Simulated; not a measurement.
**C₃H₅ radical: a spread of methods and bases**

Aim: run C₃H₅ radical under a spread of inputs, and see what each costs and gives.

The runs use an electronic-structure code, Gaussian basis; the settings change from run to run.

## Step 1: The molecule

An earlier PBE0-D4 in a triple-zeta def2 set relaxation fixed the geometry.

SMILES `[CH]1CC1`, 8 atoms, charge 0, spin multiplicity 2.

Atoms are counted from 1 here; the program's logs count them from 0.

Bond lengths: C1–C2 1.459 Å, C1–C3 1.459 Å, C1–H4 1.079 Å, C2–C3 1.523 Å, C2–H5 1.087 Å, C2–H6 1.087 Å, C3–H7 1.087 Å, C3–H8 1.087 Å. Angles: C2–C1–C3 62.9°, C2–C1–H4 132.7°, C3–C1–H4 132.7°, C1–C2–C3 58.5°, C1–C2–H5 119.2°, C1–C2–H6 118.9°, C3–C2–H5 119.0°, C3–C2–H6 116.7°, H5–C2–H6 113.8°, C1–C3–C2 58.5°, C1–C3–H7 118.9°, C1–C3–H8 119.2°, C2–C3–H7 116.7°, C2–C3–H8 119.0°, H7–C3–H8 113.8°.

## Step 2: revPBE/aug-cc-pVTZ

This run has D3(BJ) with three-body dispersion.

The input, in.yaml:

```yaml
crystal:
  periodic: [false, false, false]
  atoms:
    - {symbol: C, position_ang: [-0.922350, -0.237270, -0.208902]}
    - {symbol: C, position_ang: [0.037439, 0.758934, 0.254354]}
    - {symbol: C, position_ang: [0.443585, -0.691156, 0.028681]}
    - {symbol: H, position_ang: [-1.570516, -0.284719, -1.070573]}
    - {symbol: H, position_ang: [0.388644, 1.518561, -0.439036]}
    - {symbol: H, position_ang: [-0.013710, 1.097516, 1.285585]}
    - {symbol: H, position_ang: [0.653196, -1.283791, 0.914989]}
    - {symbol: H, position_ang: [1.075911, -0.935173, -0.820897]}
basis:
  gaussian: {orbitals: aug-cc-pVTZ}
magnetization: {spin_polarized: true, initial_magnetization: 1}
hamiltonian: {xc: {name: revPBE}, dispersion: d3bjatm}
```

Started as:

```bash
dft run in.yaml --threads 2 --pin off --events-out ev --progress --plain --max-ram 32768MiB --backend cpu
```

The log of the run:

```text
Functional definition: revPBE
  name "revPBE"
  cite "Zhang & Yang, Phys. Rev. Lett. 80, 890 (1998) doi:10.1103/PhysRevLett.80.890"
  cite "Perdew, Burke & Ernzerhof, Phys. Rev. Lett. 77, 3865 (1996) doi:10.1103/PhysRevLett.77.3865"
  parameter kappa = 1.245
  parameter beta = 0.06672455060314922
  exchange = pbe_x(kappa = kappa, mu = beta*pi^2/3)
  correlation = pbe_c(beta = beta)
911 factors; their error is unknown
mean field evaluation 1: about -3178.2580 eV, gradient 4.9e1 eV
mean field evaluation 2: about -3149.8415 eV, gradient 8.5e1 eV
mean field evaluation 4: about -3189.8352 eV, gradient 2.7e0 eV
mean field evaluation 8: about -3189.8649 eV, gradient 2.7e-2 eV
mean field evaluation 16: about -3189.8376 eV, gradient 6.0e-5 eV
mean field -3189.83764237 eV, -117.2243712075 hartree, gradient 6.0e-5 eV, S^2 0.753538; 0 other end points of the search recorded, 0 dependent functions left out
reference -3189.83772742 eV, -117.2243743329 hartree; 12, 11 occupied and 241, 242 virtual orbitals, 911 factors
Total energy: -3190.14091187 eV, -117.2355161560 hartree
```

Wall time 7.5 s (2 threads, shared host).

⟨S²⟩ 0.754.

## Step 3: PBE/x2c-TZVPPall

Set apart from the defaults: charge -1, multiplicity 1, coordinates scaled by 1.12, D3(BJ) with three-body dispersion, relativity set to scalar, the search for lower states set to light.

The input, in.yaml:

```yaml
crystal:
  periodic: [false, false, false]
  atoms:
    - {symbol: C, position_ang: [-1.033032, -0.265743, -0.233970]}
    - {symbol: C, position_ang: [0.041932, 0.850006, 0.284877]}
    - {symbol: C, position_ang: [0.496815, -0.774095, 0.032122]}
    - {symbol: H, position_ang: [-1.758977, -0.318886, -1.199042]}
    - {symbol: H, position_ang: [0.435281, 1.700788, -0.491720]}
    - {symbol: H, position_ang: [-0.015355, 1.229218, 1.439855]}
    - {symbol: H, position_ang: [0.731579, -1.437846, 1.024788]}
    - {symbol: H, position_ang: [1.205020, -1.047394, -0.919405]}
basis:
  gaussian: {orbitals: x2c-TZVPPall}
total_charge: -1
hamiltonian: {xc: {name: PBE}, dispersion: d3bjatm, pseudopotentials: {relativity: scalar}}
scf: {lower_state_search: light}
```

Same command.

The log of the run:

```text
Functional definition: PBE
  name "PBE"
  cite "Perdew, Burke & Ernzerhof, Phys. Rev. Lett. 77, 3865 (1996) doi:10.1103/PhysRevLett.77.3865"
  parent pbe
  parameter kappa = 0.804
  parameter beta = 0.06672455060314922
  exchange = pbe_x(kappa = kappa, mu = beta*pi^2/3)
  correlation = pbe_c(beta = beta)
835 factors; their error is unknown
mean field evaluation 1: about -3182.1666 eV, gradient 3.5e1 eV
mean field evaluation 2: about -3148.4880 eV, gradient 8.9e1 eV
mean field evaluation 4: about -3185.4403 eV, gradient 1.1e1 eV
mean field evaluation 8: about -3185.7147 eV, gradient 6.4e-1 eV
mean field evaluation 16: about -3185.7153 eV, gradient 1.6e-4 eV
mean field -3185.71533628 eV, -117.0728792530 hartree, gradient 5.2e-5 eV, S^2 0.000000; 0 other end points of the search recorded, 0 dependent functions left out
reference -3185.71536953 eV, -117.0728804747 hartree; 12, 12 occupied and 151, 151 virtual orbitals, 835 factors
Total energy: -3185.82158654 eV, -117.0767838779 hartree
Relativity: scalar
```

Wall time 4.7 s (2 threads, shared host).

## Step 4: wB97X-V/cc-pVTZ-DK

This run has atoms shaken by 0.08 Å, density fitting with def2-universal-jkfit, finite nuclei, a point charge of -1.00 e beside it.

The input, in.yaml:

```yaml
crystal:
  periodic: [false, false, false]
  atoms:
    - {symbol: C, position_ang: [-0.865138, -0.213171, -0.178141]}
    - {symbol: C, position_ang: [0.053397, 0.703478, 0.239160]}
    - {symbol: C, position_ang: [0.496344, -0.798074, -0.059398]}
    - {symbol: H, position_ang: [-1.639762, -0.248721, -1.121756]}
    - {symbol: H, position_ang: [0.381227, 1.464617, -0.429047]}
    - {symbol: H, position_ang: [-0.002518, 1.154880, 1.200832]}
    - {symbol: H, position_ang: [0.650879, -1.314158, 0.896840]}
    - {symbol: H, position_ang: [1.066487, -0.934205, -0.856217]}
basis:
  gaussian: {orbitals: cc-pVTZ-DK, fitting: {mean_field: def2-universal-jkfit}, nuclear_model: gaussian, point_charges: [{charge: -1.00, position_ang: [4.585, 0.911, -0.716]}]}
magnetization: {spin_polarized: true, initial_magnetization: 1}
hamiltonian: {xc: {name: wB97X-V}}
```

The command is unchanged.

The log of the run:

```text
Functional definition: wB97X-V
  name "wB97X-V"
  cite "Mardirossian & Head-Gordon, Phys. Chem. Chem. Phys. 16, 9904 (2014) doi:10.1039/C3CP54374A"
  cite "Becke, J. Chem. Phys. 107, 8554 (1997) doi:10.1063/1.475007"
  cite "Vydrov & Van Voorhis, J. Chem. Phys. 133, 244103 (2010) doi:10.1063/1.3521275"
  parameter omega = 0.3/bohr
  parameter cx = 0.167
  parameter cx1 = 0.603
  parameter cx2 = 1.194
  parameter css0 = 0.556
  parameter css1 = -0.257
  parameter cos0 = 1.219
  parameter cos1 = -1.850
  parameter b = 6.0
  parameter c = 0.01
  exchange = spin_sum(e_x_unif_sr(omega)*poly(b97_u_x, 1 - cx, cx1, cx2)) + cx*exact_x_sr(omega) + exact_x_lr(omega)
  correlation = spin_sum(e_c_pw_same_spin*poly(b97_u_same, css0, css1))
      + integral(e_c_pw_opposite_spin*poly(b97_u_opposite, cos0, cos1)) + vv10(b, c)
315 factors; integrals over basis functions are off by at most 1.0e0 eV
315 factors; integrals over basis functions are off by at most 1.3e-6 eV
mean field evaluation 1: about -3187.1781 eV, gradient 2.5e1 eV
mean field evaluation 2: about -3188.7086 eV, gradient 1.8e1 eV
mean field evaluation 4: about -3190.0959 eV, gradient 4.3e-1 eV
mean field evaluation 8: about -3190.1032 eV, gradient 2.0e-2 eV
mean field evaluation 16: about -3190.1032 eV, gradient 4.0e-5 eV
mean field -3190.10317164 eV, -117.2341292281 hartree, gradient 4.0e-5 eV, S^2 0.753315; 0 other end points of the search recorded, 0 dependent functions left out
reference -3190.10317020 eV, -117.2341291753 hartree; 12, 11 occupied and 148, 149 virtual orbitals, 315 factors
Total energy: -3190.10317020 eV, -117.2341291753 hartree
Relativity: scalar
```

Wall time 7 s (2 threads, shared host).

⟨S²⟩ 0.753.

## Step 5: B3LYP5/x2c-TZVPPall

Set apart from the defaults: charge -1, multiplicity 1, coordinates scaled by 1.05, high accuracy.

The input, in.yaml:

```yaml
crystal:
  periodic: [false, false, false]
  atoms:
    - {symbol: C, position_ang: [-0.968468, -0.249134, -0.219347]}
    - {symbol: C, position_ang: [0.039311, 0.796880, 0.267072]}
    - {symbol: C, position_ang: [0.465764, -0.725714, 0.030115]}
    - {symbol: H, position_ang: [-1.649041, -0.298955, -1.124102]}
    - {symbol: H, position_ang: [0.408076, 1.594489, -0.460988]}
    - {symbol: H, position_ang: [-0.014396, 1.152392, 1.349864]}
    - {symbol: H, position_ang: [0.685855, -1.347980, 0.960739]}
    - {symbol: H, position_ang: [1.129707, -0.981932, -0.861942]}
basis:
  gaussian: {orbitals: x2c-TZVPPall}
total_charge: -1
hamiltonian: {xc: {name: B3LYP5}}
accuracy: high
output: {forces: true}
```

The command is unchanged.

The log of the run:

```text
Functional definition: B3LYP5
  name "B3LYP5"
  cite "Stephens, Devlin, Chabalowski & Frisch, J. Phys. Chem. 98, 11623 (1994) doi:10.1021/j100096a001"
  cite "Becke, Phys. Rev. A 38, 3098 (1988) doi:10.1103/PhysRevA.38.3098"
  cite "Lee, Yang & Parr, Phys. Rev. B 37, 785 (1988) doi:10.1103/PhysRevB.37.785"
  cite "Vosko, Wilk & Nusair, Can. J. Phys. 58, 1200 (1980) doi:10.1139/p80-159"
  parameter a0 = 0.2
  parameter ax = 0.72
  parameter ac = 0.81
  exchange = (1 - a0 - ax)*slater_x + ax*b88_x + a0*exact_x
  correlation = (1 - ac)*vwn5_c + ac*lyp_c
2865 factors; integrals over basis functions are off by at most 3.0e-9 eV
mean field evaluation 1: about -3185.6617 eV, gradient 3.6e1 eV
mean field evaluation 2: about -3177.8040 eV, gradient 6.3e1 eV
mean field evaluation 4: about -3189.1522 eV, gradient 3.4e0 eV
mean field evaluation 8: about -3189.1776 eV, gradient 5.6e-2 eV
mean field evaluation 16: about -3189.1776 eV, gradient 4.7e-5 eV
mean field -3189.17757268 eV, -117.2001140937 hartree, gradient 4.9e-8 eV, S^2 0.000000; 0 other end points of the search recorded, 0 dependent functions left out
the calculation of the forces begins
reference -3189.17761054 eV, -117.2001154852 hartree; 12, 12 occupied and 151, 151 virtual orbitals, 2865 factors
Total energy: -3189.17761054 eV, -117.2001154852 hartree
Relativity: scalar
Atom 0 at    -0.968468    -0.249134    -0.219347 Å, force     0.155521    -0.169192     1.366686 eV/Å
Atom 1 at     0.039311     0.796880     0.267072 Å, force    -0.642721    -1.130131    -1.062514 eV/Å
Atom 2 at     0.465764    -0.725714     0.030115 Å, force    -1.209537     0.893061    -0.747572 eV/Å
Atom 3 at    -1.649041    -0.298955    -1.124102 Å, force     1.617126     0.353346     0.640318 eV/Å
Atom 4 at     0.408076     1.594489    -0.460988 Å, force     0.171299    -0.790724     0.925138 eV/Å
Atom 5 at    -0.014396     1.152392     1.349864 Å, force     0.139582    -0.150969    -1.174226 eV/Å
Atom 6 at     0.685855    -1.347980     0.960739 Å, force    -0.049585     0.525351    -1.069050 eV/Å
Atom 7 at     1.129707    -0.981932    -0.861942 Å, force    -0.181684     0.469259     1.121221 eV/Å
Dipole moment:     0.475170     0.144793    -0.075238 e Å
```

It took 15 s on 2 threads, shared host; peak memory 0.68 GiB.

Largest force 1.775 eV/Å.

## Step 6: wB97X-V/def2-TZVPP

This run has multiplicity 4, restricted open-shell orbitals, high accuracy.

The input, in.yaml:

```yaml
crystal:
  periodic: [false, false, false]
  atoms:
    - {symbol: C, position_ang: [-0.922350, -0.237270, -0.208902]}
    - {symbol: C, position_ang: [0.037439, 0.758934, 0.254354]}
    - {symbol: C, position_ang: [0.443585, -0.691156, 0.028681]}
    - {symbol: H, position_ang: [-1.570516, -0.284719, -1.070573]}
    - {symbol: H, position_ang: [0.388644, 1.518561, -0.439036]}
    - {symbol: H, position_ang: [-0.013710, 1.097516, 1.285585]}
    - {symbol: H, position_ang: [0.653196, -1.283791, 0.914989]}
    - {symbol: H, position_ang: [1.075911, -0.935173, -0.820897]}
basis:
  gaussian: {orbitals: def2-TZVPP}
magnetization: {spin_polarized: false, initial_magnetization: 3}
hamiltonian: {xc: {name: wB97X-V}}
accuracy: high
```

The command is unchanged.

The log of the run:

```text
Functional definition: wB97X-V
  name "wB97X-V"
  cite "Mardirossian & Head-Gordon, Phys. Chem. Chem. Phys. 16, 9904 (2014) doi:10.1039/C3CP54374A"
  cite "Becke, J. Chem. Phys. 107, 8554 (1997) doi:10.1063/1.475007"
  cite "Vydrov & Van Voorhis, J. Chem. Phys. 133, 244103 (2010) doi:10.1063/1.3521275"
  parameter omega = 0.3/bohr
  parameter cx = 0.167
  parameter cx1 = 0.603
  parameter cx2 = 1.194
  parameter css0 = 0.556
  parameter css1 = -0.257
  parameter cos0 = 1.219
  parameter cos1 = -1.850
  parameter b = 6.0
  parameter c = 0.01
  exchange = spin_sum(e_x_unif_sr(omega)*poly(b97_u_x, 1 - cx, cx1, cx2)) + cx*exact_x_sr(omega) + exact_x_lr(omega)
  correlation = spin_sum(e_c_pw_same_spin*poly(b97_u_same, css0, css1))
      + integral(e_c_pw_opposite_spin*poly(b97_u_opposite, cos0, cos1)) + vv10(b, c)
2842 factors; integrals over basis functions are off by at most 3.6e-9 eV
347 factors; integrals over basis functions are off by at most 2.5e-9 eV
mean field evaluation 1: about -3177.0013 eV, gradient 3.3e1 eV
mean field evaluation 2: about -3177.1260 eV, gradient 3.3e1 eV
mean field evaluation 4: about -3180.0643 eV, gradient 8.3e0 eV
mean field evaluation 8: about -3180.4234 eV, gradient 8.3e-1 eV
mean field evaluation 16: about -3180.4534 eV, gradient 1.3e-1 eV
mean field evaluation 32: about -3180.4599 eV, gradient 1.4e-2 eV
mean field evaluation 64: about -3180.4599 eV, gradient 3.7e-5 eV
mean field evaluation 96: about -3180.4446 eV, gradient 1.1e0 eV
mean field -3180.45994026 eV, -116.8797470113 hartree, gradient 7.9e-8 eV, S^2 3.750000; 6 other end points of the search recorded, 0 dependent functions left out
reference -3180.45994040 eV, -116.8797470164 hartree; 13, 10 occupied and 150, 153 virtual orbitals, 2842 factors
Total energy: -3180.45994040 eV, -116.8797470164 hartree
```

Wall time 2.4 min (2 threads, shared host); peak memory 1 GiB.

## Step 7: B2GP-PLYP/def2-SVPD

This run has finite nuclei, a point charge of 1.00 e beside it, the search for lower states set to full.

in.yaml, as its differences from that of step 6:

```diff
@@ -12,5 +12,6 @@
 basis:
-  gaussian: {orbitals: def2-TZVPP}
-magnetization: {spin_polarized: false, initial_magnetization: 3}
-hamiltonian: {xc: {name: wB97X-V}}
-accuracy: high
+  gaussian: {orbitals: def2-SVPD, nuclear_model: gaussian, point_charges: [{charge: 1.00, position_ang: [5.571, 0.564, 0.596]}]}
+magnetization: {spin_polarized: true, initial_magnetization: 1}
+hamiltonian: {xc: {name: B2GP-PLYP}}
+scf: {lower_state_search: full}
+output: {forces: true}
```

Same command.

The log of the run:

```text
Functional definition: B2GP-PLYP
  name "B2GP-PLYP"
  cite "Karton, Tarnopolsky, Lamère, Schatz & Martin, J. Phys. Chem. A 112, 12868 (2008) doi:10.1021/jp801805p"
  cite "Becke, Phys. Rev. A 38, 3098 (1988) doi:10.1103/PhysRevA.38.3098"
  cite "Lee, Yang & Parr, Phys. Rev. B 37, 785 (1988) doi:10.1103/PhysRevB.37.785"
  parameter a = 0.65
  parameter c = 0.36
  exchange = (1 - a)*b88_x + a*exact_x
  correlation = (1 - c)*lyp_c + c*(mp2_os + mp2_ss)
1001 factors; integrals over basis functions are off by at most 8.9e-4 eV
mean field evaluation 1: about -3175.7236 eV, gradient 2.1e1 eV
mean field evaluation 2: about -3175.7410 eV, gradient 2.1e1 eV
mean field evaluation 4: about -3178.1943 eV, gradient 1.6e0 eV
mean field evaluation 8: about -3178.2234 eV, gradient 1.9e-1 eV
mean field evaluation 16: about -3178.2241 eV, gradient 4.0e-4 eV
mean field evaluation 32: about -3178.2234 eV, gradient 2.0e-1 eV
mean field evaluation 64: about -3178.2241 eV, gradient 1.2e-5 eV
mean field -3178.22405330 eV, -116.7975796813 hartree, gradient 9.6e-6 eV, S^2 0.756497; 3 other end points of the search recorded, 0 dependent functions left out
3 core orbitals not correlated: weight in the atoms' cores, before any rotation towards them, 1.000 or more for the frozen orbitals, at most 0.000 for the correlated occupied ones
reference -3178.22415265 eV, -116.7975833320 hartree; 9, 8 occupied and 88, 89 virtual orbitals, 1001 factors
second order -12.74650131 eV of doubles, -0.00000000 eV of singles
the calculation of the forces begins
Total energy: -3182.81289312 eV, -116.9662164339 hartree
Atom 0 at    -0.922350    -0.237270    -0.208902 Å, force    -0.193648    -0.044789     0.057063 eV/Å
Atom 1 at     0.037439     0.758934     0.254354 Å, force     0.079385     0.234303     0.074175 eV/Å
Atom 2 at     0.443585    -0.691156     0.028681 Å, force     0.238377    -0.164217     0.029793 eV/Å
Atom 3 at    -1.570516    -0.284719    -1.070573 Å, force    -0.117492    -0.015026    -0.145043 eV/Å
Atom 4 at     0.388644     1.518561    -0.439036 Å, force     0.015143     0.149285    -0.147631 eV/Å
Atom 5 at    -0.013710     1.097516     1.285585 Å, force    -0.056494     0.068517     0.179539 eV/Å
Atom 6 at     0.653196    -1.283791     0.914989 Å, force    -0.011501    -0.147905     0.157974 eV/Å
Atom 7 at     1.075911    -0.935173    -0.820897 Å, force     0.078123    -0.076730    -0.207498 eV/Å
Dipole moment:    -0.061076     0.024778    -0.089723 e Å
```

It took 14 s on 2 threads, shared host.

Largest force 0.291 eV/Å, dipole 0.53 D, ⟨S²⟩ 0.756.

## Step 8: wB97X/cc-pVDZ

This run has charge -1, multiplicity 1, density fitting with def2-universal-jkfit, the search for lower states set to full.

in.yaml, as its differences from that of step 7:

```diff
@@ -12,5 +12,5 @@
 basis:
-  gaussian: {orbitals: def2-SVPD, nuclear_model: gaussian, point_charges: [{charge: 1.00, position_ang: [5.571, 0.564, 0.596]}]}
-magnetization: {spin_polarized: true, initial_magnetization: 1}
-hamiltonian: {xc: {name: B2GP-PLYP}}
+  gaussian: {orbitals: cc-pVDZ, fitting: {mean_field: def2-universal-jkfit}}
+total_charge: -1
+hamiltonian: {xc: {name: wB97X}}
 scf: {lower_state_search: full}
```

Launched as before.

The log of the run:

```text
Functional definition: wB97X
  name "wB97X"
  cite "Chai & Head-Gordon, J. Chem. Phys. 128, 084106 (2008) doi:10.1063/1.2834918"
  cite "Becke, J. Chem. Phys. 107, 8554 (1997) doi:10.1063/1.475007"
  parameter omega = 0.3/bohr
  parameter cx = 0.157706
  parameter cx1 = 0.726479
  parameter cx2 = 1.04760
  parameter cx3 = -5.70635
  parameter cx4 = 13.2794
  parameter css1 = -4.33879
  parameter css2 = 18.2308
  parameter css3 = -31.7430
  parameter css4 = 17.2901
  parameter cos1 = 2.37031
  parameter cos2 = -11.3995
  parameter cos3 = 6.58405
  parameter cos4 = -3.78132
  # The coefficients of nought are those of the uniform gas.
  exchange = spin_sum(e_x_unif_sr(omega)*poly(b97_u_x, 1 - cx, cx1, cx2, cx3, cx4)) + cx*exact_x_sr(omega)
      + exact_x_lr(omega)
  correlation = spin_sum(e_c_pw_same_spin*poly(b97_u_same, 1, css1, css2, css3, css4))
      + integral(e_c_pw_opposite_spin*poly(b97_u_opposite, 1, cos1, cos2, cos3, cos4))
315 factors; integrals over basis functions are off by at most 2.4e-1 eV
315 factors; integrals over basis functions are off by at most 3.3e-7 eV
mean field evaluation 1: about -3186.7590 eV, gradient 2.1e1 eV
mean field evaluation 2: about -3186.7578 eV, gradient 2.1e1 eV
mean field evaluation 4: about -3187.9723 eV, gradient 1.7e0 eV
mean field evaluation 8: about -3187.9825 eV, gradient 6.3e-2 eV
mean field evaluation 16: about -3187.9826 eV, gradient 3.5e-5 eV
mean field -3187.98257041 eV, -117.1561985703 hartree, gradient 3.5e-5 eV, S^2 0.000000; 0 other end points of the search recorded, 0 dependent functions left out
the calculation of the forces begins
reference -3187.98254615 eV, -117.1561976789 hartree; 12, 12 occupied and 55, 55 virtual orbitals, 315 factors
Total energy: -3187.98254615 eV, -117.1561976789 hartree
Atom 0 at    -0.922350    -0.237270    -0.208902 Å, force    -1.850815    -0.818722     1.929458 eV/Å
Atom 1 at     0.037439     0.758934     0.254354 Å, force    -0.397230    -0.509125    -0.893428 eV/Å
Atom 2 at     0.443585    -0.691156     0.028681 Å, force    -0.670136     0.464691    -0.741802 eV/Å
Atom 3 at    -1.570516    -0.284719    -1.070573 Å, force     0.371522     0.250684    -0.941803 eV/Å
Atom 4 at     0.388644     1.518561    -0.439036 Å, force     0.907865     0.646476    -0.332739 eV/Å
Atom 5 at    -0.013710     1.097516     1.285585 Å, force     0.105039     0.589346     0.801249 eV/Å
Atom 6 at     0.653196    -1.283791     0.914989 Å, force     0.452979    -0.652298     0.607921 eV/Å
Atom 7 at     1.075911    -0.935173    -0.820897 Å, force     1.080776     0.028948    -0.428857 eV/Å
Dipole moment:     0.453370     0.136442    -0.060806 e Å
```

Run time: 2.1 s. Hardware: 2 threads, shared host.

Largest force 2.796 eV/Å.

(Continued in part 2 of 2.)
